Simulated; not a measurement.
# AlNH (doublet): wB97M-V, B2PLYP, RPA-PBE over a scan of the scale of all distances, 6-31G

How well do these functionals follow the top wave-function level for AlNH (doublet) over a scan of the scale of all distances?

Program: an electronic-structure code, Gaussian basis. Level of theory: 6-31G, all electrons in the functionals, frozen cores in the correlation of double hybrids and RPA. These are calculated values, not measurements.

Plan: wB97M-V, B2PLYP, RPA-PBE, at 0.863; 1.000; 1.108; 1.283; 1.515; 1.757; 1.992; 2.443.

16 further runs of the same task are left out: 1 for a known fault of the program, 11 that didn't finish, 4 set aside as unsound or not needed.

**1. What is computed**

The geometry derives from a PBE0/def2-TZVP stationary point (not a proven minimum). All distances are scaled together.

3 atoms, charge 0, spin multiplicity 2.

Atoms are counted from 1 here; the program's logs count them from 0.

Bond lengths: Al1–N2 1.733 Å, Al1–H3 1.580 Å. Angles: N2–Al1–H3 180.0°.

No dispersion term is added; wB97M-V holds VV10 nonlocal correlation.

The geometry shown and the zero of energy belong to the point 1.000. The yardstick, FCI, and other wave-function levels (R restricted, U unrestricted, valence and pair active spaces) come from earlier runs.

**2. wB97M-V, 0.863**

Input file in.yaml:

```yaml
crystal:
  periodic: [false, false, false]
  atoms:
    - {symbol: Al, position_ang: [0.000000, 0.000000, 0.043869]}
    - {symbol: N, position_ang: [0.000000, 0.000000, -1.451360]}
    - {symbol: H, position_ang: [0.000000, 0.000000, 1.407491]}
basis:
  gaussian: {orbitals: 6-31G}
magnetization: {spin_polarized: true, initial_magnetization: 1}
hamiltonian: {xc: {name: wB97M-V}}
output: {forces: true, orbitals: {seedname: orbitals}}
```

Started as:

```sh
dft run in.yaml --threads 1 --pin off --events-out ev --progress --plain --max-ram 2393MiB
```

Log, cut to the lines that bear on the results:

```text
Functional definition: wB97M-V
  name "wB97M-V"
  cite "Mardirossian & Head-Gordon, J. Chem. Phys. 144, 214110 (2016) doi:10.1063/1.4952647"
  cite "Becke, J. Chem. Phys. 107, 8554 (1997) doi:10.1063/1.475007"
  cite "Vydrov & Van Voorhis, J. Chem. Phys. 133, 244103 (2010) doi:10.1063/1.3521275"
  # Of w^i u^j: cxij and so on, Table III.
[...]
  gx(w, u) = 1 - cx + cx01*u + cx10*w
  gss(w, u) = css00 + css04*u^4 + css10*w + css20*w^2 + css43*w^4*u^3
  gos(w, u) = cos00 + cos10*w + (cos20 + cos21*u)*w^2 + (cos60 + cos61*u)*w^6
[...]
      + integral(e_c_pw_mod_opposite_spin*gos(b97_w_opposite, b97_u_opposite)) + vv10(b, c)
305 factors; integrals over basis functions are off by at most 9.8e-5 eV
121 factors; integrals over basis functions are off by at most 2.3e-6 eV
[...]
mean field -8094.85998300 eV, -297.4806174822 hartree, gradient 7.5e-6 eV, S^2 0.774092; 2 other end points of the search recorded, 0 dependent functions left out
[...]
reference -8094.86002542 eV, -297.4806190409 hartree; 11, 10 occupied and 13, 14 virtual orbitals, 305 factors
Total energy: -8094.86002542 eV, -297.4806190409 hartree
Atom 0 at     0.000000     0.000000     0.043869 Å, force     0.000000     0.000000     5.194324 eV/Å
Atom 1 at     0.000000     0.000000    -1.451360 Å, force    -0.000000     0.000000    -9.504945 eV/Å
Atom 2 at     0.000000     0.000000     1.407491 Å, force    -0.000000    -0.000000     4.310622 eV/Å
Dipole moment:     0.000000    -0.000000     0.643834 e Å
```

It took 9.5 s on 1 thread of Arm Neoverse V1, shared host.

From the report: ⟨S²⟩ of the determinant 0.774 (pure doublet: 0.75).

**3. wB97M-V, 1.000**

Input file in.yaml:

```yaml
crystal:
  periodic: [false, false, false]
  atoms:
    - {symbol: Al, position_ang: [0.000000, 0.000000, 0.050833]}
    - {symbol: N, position_ang: [0.000000, 0.000000, -1.681761]}
    - {symbol: H, position_ang: [0.000000, 0.000000, 1.630928]}
basis:
  gaussian: {orbitals: 6-31G}
magnetization: {spin_polarized: true, initial_magnetization: 1}
hamiltonian: {xc: {name: wB97M-V}}
output: {forces: true, orbitals: {seedname: orbitals}}
```

The command is unchanged.

Log:

```text
Functional definition: wB97M-V
  name "wB97M-V"
  cite "Mardirossian & Head-Gordon, J. Chem. Phys. 144, 214110 (2016) doi:10.1063/1.4952647"
  cite "Becke, J. Chem. Phys. 107, 8554 (1997) doi:10.1063/1.475007"
  cite "Vydrov & Van Voorhis, J. Chem. Phys. 133, 244103 (2010) doi:10.1063/1.3521275"
  # Of w^i u^j: cxij and so on, Table III.
  parameter omega = 0.3/bohr
  parameter cx = 0.15
  parameter cx01 = 1.007
  parameter cx10 = 0.259
  parameter css00 = 0.443
  parameter css04 = -1.437
  parameter css10 = -4.535
  parameter css20 = -3.390
  parameter css43 = 4.278
  parameter cos00 = 1.000
  parameter cos10 = 1.358
  parameter cos20 = 2.924
  parameter cos21 = -8.812
  parameter cos60 = -1.390
  parameter cos61 = 9.142
  parameter b = 6.0
  parameter c = 0.01
  gx(w, u) = 1 - cx + cx01*u + cx10*w
  gss(w, u) = css00 + css04*u^4 + css10*w + css20*w^2 + css43*w^4*u^3
  gos(w, u) = cos00 + cos10*w + (cos20 + cos21*u)*w^2 + (cos60 + cos61*u)*w^6
  exchange = spin_sum(e_x_unif_sr(omega)*gx(b97_w, b97_u_x)) + cx*exact_x_sr(omega) + exact_x_lr(omega)
  correlation = spin_sum(e_c_pw_mod_same_spin*gss(b97_w, b97_u_same))
      + integral(e_c_pw_mod_opposite_spin*gos(b97_w_opposite, b97_u_opposite)) + vv10(b, c)
302 factors; integrals over basis functions are off by at most 1.2e-4 eV
121 factors; integrals over basis functions are off by at most 2.2e-6 eV
mean field evaluation 1: about -8090.8133 eV, gradient 3.1e1 eV
mean field evaluation 2: about -8070.0897 eV, gradient 6.6e1 eV
mean field evaluation 4: about -8096.7536 eV, gradient 8.3e-1 eV
mean field evaluation 8: about -8096.7803 eV, gradient 7.9e-2 eV
mean field evaluation 16: about -8096.7810 eV, gradient 3.1e-4 eV
mean field -8096.78095210 eV, -297.5512117944 hartree, gradient 3.2e-5 eV, S^2 0.772666; 1 other end points of the search recorded, 0 dependent functions left out
the calculation of the forces begins
reference -8096.78099464 eV, -297.5512133578 hartree; 11, 10 occupied and 13, 14 virtual orbitals, 302 factors
Total energy: -8096.78099464 eV, -297.5512133578 hartree
Atom 0 at     0.000000     0.000000     0.050833 Å, force     0.000000    -0.000000     1.486388 eV/Å
Atom 1 at     0.000000     0.000000    -1.681761 Å, force    -0.000000    -0.000000    -1.476431 eV/Å
Atom 2 at     0.000000     0.000000     1.630928 Å, force    -0.000000    -0.000000    -0.009957 eV/Å
Dipole moment:    -0.000000     0.000000     0.813677 e Å
```

Wall time 4.9 s (1 thread of Arm Neoverse V1, shared host).

From the report: ⟨S²⟩ of the determinant 0.773 (pure doublet: 0.75).

**4. wB97M-V, 1.108**

Input file in.yaml:

```yaml
crystal:
  periodic: [false, false, false]
  atoms:
    - {symbol: Al, position_ang: [0.000000, 0.000000, 0.056323]}
    - {symbol: N, position_ang: [0.000000, 0.000000, -1.863391]}
    - {symbol: H, position_ang: [0.000000, 0.000000, 1.807068]}
basis:
  gaussian: {orbitals: 6-31G}
magnetization: {spin_polarized: true, initial_magnetization: 1}
hamiltonian: {xc: {name: wB97M-V}}
output: {orbitals: {seedname: orbitals}}
```

Same command.

Log:

```text
Functional definition: wB97M-V
  name "wB97M-V"
  cite "Mardirossian & Head-Gordon, J. Chem. Phys. 144, 214110 (2016) doi:10.1063/1.4952647"
  cite "Becke, J. Chem. Phys. 107, 8554 (1997) doi:10.1063/1.475007"
  cite "Vydrov & Van Voorhis, J. Chem. Phys. 133, 244103 (2010) doi:10.1063/1.3521275"
  # Of w^i u^j: cxij and so on, Table III.
  parameter omega = 0.3/bohr
  parameter cx = 0.15
  parameter cx01 = 1.007
  parameter cx10 = 0.259
  parameter css00 = 0.443
  parameter css04 = -1.437
  parameter css10 = -4.535
  parameter css20 = -3.390
  parameter css43 = 4.278
  parameter cos00 = 1.000
  parameter cos10 = 1.358
  parameter cos20 = 2.924
  parameter cos21 = -8.812
  parameter cos60 = -1.390
  parameter cos61 = 9.142
  parameter b = 6.0
  parameter c = 0.01
  gx(w, u) = 1 - cx + cx01*u + cx10*w
  gss(w, u) = css00 + css04*u^4 + css10*w + css20*w^2 + css43*w^4*u^3
  gos(w, u) = cos00 + cos10*w + (cos20 + cos21*u)*w^2 + (cos60 + cos61*u)*w^6
  exchange = spin_sum(e_x_unif_sr(omega)*gx(b97_w, b97_u_x)) + cx*exact_x_sr(omega) + exact_x_lr(omega)
  correlation = spin_sum(e_c_pw_mod_same_spin*gss(b97_w, b97_u_same))
      + integral(e_c_pw_mod_opposite_spin*gos(b97_w_opposite, b97_u_opposite)) + vv10(b, c)
302 factors; integrals over basis functions are off by at most 1.2e-4 eV
121 factors; integrals over basis functions are off by at most 2.6e-6 eV
mean field evaluation 1: about -8090.2553 eV, gradient 3.1e1 eV
mean field evaluation 2: about -8058.2801 eV, gradient 7.4e1 eV
mean field evaluation 4: about -8096.4355 eV, gradient 1.0e0 eV
mean field evaluation 8: about -8096.4770 eV, gradient 1.7e-1 eV
mean field evaluation 16: about -8096.4817 eV, gradient 4.7e-3 eV
mean field evaluation 32: about -8095.2088 eV, gradient 7.7e0 eV
mean field -8096.48166761 eV, -297.5402132923 hartree, gradient 2.6e-5 eV, S^2 0.824508; 3 other end points of the search recorded, 0 dependent functions left out
reference -8096.48170833 eV, -297.5402147886 hartree; 11, 10 occupied and 13, 14 virtual orbitals, 302 factors
Total energy: -8096.48170833 eV, -297.5402147886 hartree
```

Wall time 6 s (1 thread of Arm Neoverse V1, shared host).

From the report: ⟨S²⟩ of the determinant 0.825 (pure doublet: 0.75).

From 1.000: +6.9 kcal/mol.

**5. wB97M-V, 1.283**

Input file in.yaml:

```yaml
crystal:
  periodic: [false, false, false]
  atoms:
    - {symbol: Al, position_ang: [0.000000, 0.000000, 0.065219]}
    - {symbol: N, position_ang: [0.000000, 0.000000, -2.157699]}
    - {symbol: H, position_ang: [0.000000, 0.000000, 2.092481]}
basis:
  gaussian: {orbitals: 6-31G}
magnetization: {spin_polarized: true, initial_magnetization: 1}
hamiltonian: {xc: {name: wB97M-V}}
output: {orbitals: {seedname: orbitals}}
```

Launched as before.

Log:

```text
Functional definition: wB97M-V
  name "wB97M-V"
  cite "Mardirossian & Head-Gordon, J. Chem. Phys. 144, 214110 (2016) doi:10.1063/1.4952647"
  cite "Becke, J. Chem. Phys. 107, 8554 (1997) doi:10.1063/1.475007"
  cite "Vydrov & Van Voorhis, J. Chem. Phys. 133, 244103 (2010) doi:10.1063/1.3521275"
  # Of w^i u^j: cxij and so on, Table III.
  parameter omega = 0.3/bohr
  parameter cx = 0.15
  parameter cx01 = 1.007
  parameter cx10 = 0.259
  parameter css00 = 0.443
  parameter css04 = -1.437
  parameter css10 = -4.535
  parameter css20 = -3.390
  parameter css43 = 4.278
  parameter cos00 = 1.000
  parameter cos10 = 1.358
  parameter cos20 = 2.924
  parameter cos21 = -8.812
  parameter cos60 = -1.390
  parameter cos61 = 9.142
  parameter b = 6.0
  parameter c = 0.01
  gx(w, u) = 1 - cx + cx01*u + cx10*w
  gss(w, u) = css00 + css04*u^4 + css10*w + css20*w^2 + css43*w^4*u^3
  gos(w, u) = cos00 + cos10*w + (cos20 + cos21*u)*w^2 + (cos60 + cos61*u)*w^6
  exchange = spin_sum(e_x_unif_sr(omega)*gx(b97_w, b97_u_x)) + cx*exact_x_sr(omega) + exact_x_lr(omega)
  correlation = spin_sum(e_c_pw_mod_same_spin*gss(b97_w, b97_u_same))
      + integral(e_c_pw_mod_opposite_spin*gos(b97_w_opposite, b97_u_opposite)) + vv10(b, c)
302 factors; integrals over basis functions are off by at most 1.3e-4 eV
121 factors; integrals over basis functions are off by at most 3.4e-6 eV
mean field evaluation 1: about -8087.5950 eV, gradient 3.2e1 eV
mean field evaluation 2: about -8032.5766 eV, gradient 8.0e1 eV
mean field evaluation 4: about -8094.7821 eV, gradient 1.0e0 eV
mean field evaluation 8: about -8094.8972 eV, gradient 4.7e-1 eV
mean field evaluation 16: about -8094.9750 eV, gradient 4.2e-2 eV
mean field evaluation 32: about -8094.9754 eV, gradient 2.9e-5 eV
mean field -8094.97535224 eV, -297.4848572235 hartree, gradient 8.6e-6 eV, S^2 1.236989; 5 other end points of the search recorded, 0 dependent functions left out
reference -8094.97539246 eV, -297.4848587016 hartree; 11, 10 occupied and 13, 14 virtual orbitals, 302 factors
Total energy: -8094.97539246 eV, -297.4848587016 hartree
```

Wall time 8.5 s (1 thread of Arm Neoverse V1, shared host).

From the report: ⟨S²⟩ of the determinant 1.237 (pure doublet: 0.75).

From 1.000: +41.6 kcal/mol.

**6. wB97M-V, 1.515**

Input file in.yaml:

```yaml
crystal:
  periodic: [false, false, false]
  atoms:
    - {symbol: Al, position_ang: [0.000000, 0.000000, 0.077012]}
    - {symbol: N, position_ang: [0.000000, 0.000000, -2.547868]}
    - {symbol: H, position_ang: [0.000000, 0.000000, 2.470856]}
basis:
  gaussian: {orbitals: 6-31G}
magnetization: {spin_polarized: true, initial_magnetization: 1}
hamiltonian: {xc: {name: wB97M-V}}
output: {orbitals: {seedname: orbitals}}
```

The command is unchanged.

Log:

```text
Functional definition: wB97M-V
  name "wB97M-V"
  cite "Mardirossian & Head-Gordon, J. Chem. Phys. 144, 214110 (2016) doi:10.1063/1.4952647"
  cite "Becke, J. Chem. Phys. 107, 8554 (1997) doi:10.1063/1.475007"
  cite "Vydrov & Van Voorhis, J. Chem. Phys. 133, 244103 (2010) doi:10.1063/1.3521275"
  # Of w^i u^j: cxij and so on, Table III.
  parameter omega = 0.3/bohr
  parameter cx = 0.15
  parameter cx01 = 1.007
  parameter cx10 = 0.259
  parameter css00 = 0.443
  parameter css04 = -1.437
  parameter css10 = -4.535
  parameter css20 = -3.390
  parameter css43 = 4.278
  parameter cos00 = 1.000
  parameter cos10 = 1.358
  parameter cos20 = 2.924
  parameter cos21 = -8.812
  parameter cos60 = -1.390
  parameter cos61 = 9.142
  parameter b = 6.0
  parameter c = 0.01
  gx(w, u) = 1 - cx + cx01*u + cx10*w
  gss(w, u) = css00 + css04*u^4 + css10*w + css20*w^2 + css43*w^4*u^3
  gos(w, u) = cos00 + cos10*w + (cos20 + cos21*u)*w^2 + (cos60 + cos61*u)*w^6
  exchange = spin_sum(e_x_unif_sr(omega)*gx(b97_w, b97_u_x)) + cx*exact_x_sr(omega) + exact_x_lr(omega)
  correlation = spin_sum(e_c_pw_mod_same_spin*gss(b97_w, b97_u_same))
      + integral(e_c_pw_mod_opposite_spin*gos(b97_w_opposite, b97_u_opposite)) + vv10(b, c)
302 factors; integrals over basis functions are off by at most 1.6e-4 eV
121 factors; integrals over basis functions are off by at most 4.6e-6 eV
mean field evaluation 1: about -8082.5325 eV, gradient 3.6e1 eV
mean field evaluation 2: about -8001.3572 eV, gradient 7.6e1 eV
mean field evaluation 4: about -8092.2980 eV, gradient 6.8e0 eV
mean field evaluation 8: about -8093.0216 eV, gradient 1.0e0 eV
mean field evaluation 16: about -8093.1899 eV, gradient 4.7e-1 eV
mean field evaluation 32: about -8092.6020 eV, gradient 9.7e0 eV
mean field evaluation 64: about -8093.3647 eV, gradient 5.0e-4 eV
mean field -8093.61975830 eV, -297.4350400651 hartree, gradient 1.4e-6 eV, S^2 1.775961; 6 other end points of the search recorded, 0 dependent functions left out
reference -8093.61980006 eV, -297.4350415997 hartree; 11, 10 occupied and 13, 14 virtual orbitals, 302 factors
Total energy: -8093.61980006 eV, -297.4350415997 hartree
```

Wall time 17 s (1 thread of Arm Neoverse V1, shared host).

From the report: ⟨S²⟩ of the determinant 1.776 (pure doublet: 0.75). The determinant is far from a pure spin state, so its energy mixes those of several spin states (harmless only where they are near-degenerate, as at dissociation).

From 1.000: +72.9 kcal/mol.

**7. wB97M-V, 1.757**

Input file in.yaml:

```yaml
crystal:
  periodic: [false, false, false]
  atoms:
    - {symbol: Al, position_ang: [0.000000, 0.000000, 0.089314]}
    - {symbol: N, position_ang: [0.000000, 0.000000, -2.954854]}
    - {symbol: H, position_ang: [0.000000, 0.000000, 2.865540]}
basis:
  gaussian: {orbitals: 6-31G}
magnetization: {spin_polarized: true, initial_magnetization: 1}
hamiltonian: {xc: {name: wB97M-V}}
output: {forces: true, orbitals: {seedname: orbitals}}
```

Same command.

Log:

```text
Functional definition: wB97M-V
  name "wB97M-V"
  cite "Mardirossian & Head-Gordon, J. Chem. Phys. 144, 214110 (2016) doi:10.1063/1.4952647"
  cite "Becke, J. Chem. Phys. 107, 8554 (1997) doi:10.1063/1.475007"
  cite "Vydrov & Van Voorhis, J. Chem. Phys. 133, 244103 (2010) doi:10.1063/1.3521275"
  # Of w^i u^j: cxij and so on, Table III.
  parameter omega = 0.3/bohr
  parameter cx = 0.15
  parameter cx01 = 1.007
  parameter cx10 = 0.259
  parameter css00 = 0.443
  parameter css04 = -1.437
  parameter css10 = -4.535
  parameter css20 = -3.390
  parameter css43 = 4.278
  parameter cos00 = 1.000
  parameter cos10 = 1.358
  parameter cos20 = 2.924
  parameter cos21 = -8.812
  parameter cos60 = -1.390
  parameter cos61 = 9.142
  parameter b = 6.0
  parameter c = 0.01
  gx(w, u) = 1 - cx + cx01*u + cx10*w
  gss(w, u) = css00 + css04*u^4 + css10*w + css20*w^2 + css43*w^4*u^3
  gos(w, u) = cos00 + cos10*w + (cos20 + cos21*u)*w^2 + (cos60 + cos61*u)*w^6
  exchange = spin_sum(e_x_unif_sr(omega)*gx(b97_w, b97_u_x)) + cx*exact_x_sr(omega) + exact_x_lr(omega)
  correlation = spin_sum(e_c_pw_mod_same_spin*gss(b97_w, b97_u_same))
      + integral(e_c_pw_mod_opposite_spin*gos(b97_w_opposite, b97_u_opposite)) + vv10(b, c)
302 factors; integrals over basis functions are off by at most 2.0e-4 eV
121 factors; integrals over basis functions are off by at most 9.3e-6 eV
mean field evaluation 1: about -8074.4120 eV, gradient 4.2e1 eV
mean field evaluation 2: about -7965.3213 eV, gradient 9.3e1 eV
mean field evaluation 4: about -8090.9882 eV, gradient 6.2e0 eV
mean field evaluation 8: about -8091.5080 eV, gradient 1.2e0 eV
mean field evaluation 16: about -8092.7404 eV, gradient 6.3e-1 eV
mean field evaluation 32: about -8092.7712 eV, gradient 2.1e-2 eV
mean field evaluation 64: about -8092.7628 eV, gradient 5.2e-5 eV
mean field evaluation 96: about -8092.7513 eV, gradient 4.3e-1 eV
mean field -8092.77140702 eV, -297.4038637304 hartree, gradient 3.5e-7 eV, S^2 2.500416; 7 other end points of the search recorded, 0 dependent functions left out
the calculation of the forces begins
reference -8092.77144416 eV, -297.4038650952 hartree; 11, 10 occupied and 13, 14 virtual orbitals, 302 factors
WARN: the results are in doubt because the forces break the atoms' symmetry
Total energy: -8092.77144416 eV, -297.4038650952 hartree
Atom 0 at     0.000000     0.000000     0.089314 Å, force    -0.250851     0.000000    -0.655073 eV/Å
Atom 1 at     0.000000     0.000000    -2.954854 Å, force     0.119652     0.000000     0.691877 eV/Å
Atom 2 at     0.000000     0.000000     2.865540 Å, force     0.131199    -0.000000    -0.036804 eV/Å
Dipole moment:     0.035307     0.000000     0.410627 e Å
In doubt: the forces break the atoms' symmetry
```

It took 26 s on 1 thread of Arm Neoverse V1, shared host.

From the report: ⟨S²⟩ of the determinant 2.500 (pure doublet: 0.75). The determinant is far from a pure spin state, so its energy mixes those of several spin states (harmless only where they are near-degenerate, as at dissociation). The program marks this result as in doubt; its last lines say why.

From 1.000: +92.5 kcal/mol.

**8. wB97M-V, 1.992**

Input file in.yaml:

```yaml
crystal:
  periodic: [false, false, false]
  atoms:
    - {symbol: Al, position_ang: [0.000000, 0.000000, 0.101259]}
    - {symbol: N, position_ang: [0.000000, 0.000000, -3.350068]}
    - {symbol: H, position_ang: [0.000000, 0.000000, 3.248809]}
basis:
  gaussian: {orbitals: 6-31G}
magnetization: {spin_polarized: true, initial_magnetization: 1}
hamiltonian: {xc: {name: wB97M-V}}
output: {forces: true, orbitals: {seedname: orbitals}}
```

Launched as before.

Log:

```text
Functional definition: wB97M-V
  name "wB97M-V"
  cite "Mardirossian & Head-Gordon, J. Chem. Phys. 144, 214110 (2016) doi:10.1063/1.4952647"
  cite "Becke, J. Chem. Phys. 107, 8554 (1997) doi:10.1063/1.475007"
  cite "Vydrov & Van Voorhis, J. Chem. Phys. 133, 244103 (2010) doi:10.1063/1.3521275"
  # Of w^i u^j: cxij and so on, Table III.
  parameter omega = 0.3/bohr
  parameter cx = 0.15
  parameter cx01 = 1.007
  parameter cx10 = 0.259
  parameter css00 = 0.443
  parameter css04 = -1.437
  parameter css10 = -4.535
  parameter css20 = -3.390
  parameter css43 = 4.278
  parameter cos00 = 1.000
  parameter cos10 = 1.358
  parameter cos20 = 2.924
  parameter cos21 = -8.812
  parameter cos60 = -1.390
  parameter cos61 = 9.142
  parameter b = 6.0
  parameter c = 0.01
  gx(w, u) = 1 - cx + cx01*u + cx10*w
  gss(w, u) = css00 + css04*u^4 + css10*w + css20*w^2 + css43*w^4*u^3
  gos(w, u) = cos00 + cos10*w + (cos20 + cos21*u)*w^2 + (cos60 + cos61*u)*w^6
  exchange = spin_sum(e_x_unif_sr(omega)*gx(b97_w, b97_u_x)) + cx*exact_x_sr(omega) + exact_x_lr(omega)
  correlation = spin_sum(e_c_pw_mod_same_spin*gss(b97_w, b97_u_same))
      + integral(e_c_pw_mod_opposite_spin*gos(b97_w_opposite, b97_u_opposite)) + vv10(b, c)
302 factors; integrals over basis functions are off by at most 2.8e-4 eV
121 factors; integrals over basis functions are off by at most 9.0e-6 eV
mean field evaluation 1: about -8065.0425 eV, gradient 4.6e1 eV
mean field evaluation 2: about -7852.1714 eV, gradient 6.7e1 eV
mean field evaluation 4: about -8057.3329 eV, gradient 5.6e1 eV
mean field evaluation 8: about -8091.2679 eV, gradient 4.2e0 eV
mean field evaluation 16: about -8092.5924 eV, gradient 1.8e-5 eV
mean field evaluation 32: about -8092.5943 eV, gradient 1.2e-5 eV
mean field evaluation 64: about -8092.5572 eV, gradient 2.7e-1 eV
mean field -8092.59434941 eV, -297.3973569835 hartree, gradient 2.1e-6 eV, S^2 2.669384; 7 other end points of the search recorded, 0 dependent functions left out
the calculation of the forces begins
reference -8092.59438619 eV, -297.3973583351 hartree; 11, 10 occupied and 13, 14 virtual orbitals, 302 factors
WARN: the results are in doubt because the forces break the atoms' symmetry
Total energy: -8092.59438619 eV, -297.3973583351 hartree
Atom 0 at     0.000000     0.000000     0.101259 Å, force     0.113679    -0.000000    -0.264057 eV/Å
Atom 1 at     0.000000     0.000000    -3.350068 Å, force    -0.054223    -0.000000     0.252559 eV/Å
Atom 2 at     0.000000     0.000000     3.248809 Å, force    -0.059456     0.000000     0.011498 eV/Å
Dipole moment:     0.001303     0.000000     0.202529 e Å
In doubt: the forces break the atoms' symmetry
```

Wall time 32 s (1 thread of Arm Neoverse V1, shared host).

From the report: ⟨S²⟩ of the determinant 2.669 (pure doublet: 0.75). The determinant is far from a pure spin state, so its energy mixes those of several spin states (harmless only where they are near-degenerate, as at dissociation). Mind the lines of doubt at the end of the log.

From 1.000: +96.5 kcal/mol.

[end of part 1 of 3]
